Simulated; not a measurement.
In PBEsol (plane waves, PAW), Zr in the hcp (Mg type) structure (P6_3/mmc) relaxes to a = 3.184 Å, c = 5.119 Å. Zr has 12 nearest neighbours from 3.15 Å (anticuboctahedral).

Electronic character: metallic (no gap).

The bulk modulus is 97.6 GPa. The relaxed-ion elastic constants in GPa are C11 = 135, C12 = 79.3, C13 = 72.7, C33 = 172, C44 = 22.5. The elastic constants imply a Debye temperature near 243 K.

Measured, for comparison: V (Å³/atom) 23.18 [static lattice; 0 K; as given in K. Lejaeghere, V. Van Speybroeck, G. Van Oost et al., Critical reviews in solid state and materials sciences (2013), arXiv:1204.2733] against 22.47; B₀ (GPa) 95.9 [static lattice; 0 K; sources disagree; as given in Vázquez-Parga, Fernández-Martínez, Viñes, J. Chem. Theory Comput. (2023), doi:10.1021/acs.jctc.3c00612] against 97.6; C11 (GPa) 155 [0 K or low temperature; 4 K; as given in Emmanuel Clouet, Physical Review B (2012), arXiv:1210.1082] against 135. The calculation is for a static lattice.

The PBEsol relaxation kept the symmetry of its start. The run is not spin-polarised. As this level gives no gap, shear constants depend on the k-mesh and smearing (Fermi–Dirac, 0.1 eV here). Axis ratios of metals converge slowly with the k-mesh, so a and c are less sure than the volume. Scalar-relativistic: spin–orbit coupling is off unless named, which matters more the heavier the elements.

Potentials: the earlier of the program's two PAW sets. The files were generated under PBE; for other functionals the program regenerates the frozen cores, and for LDA and PBEsol the local potential too.
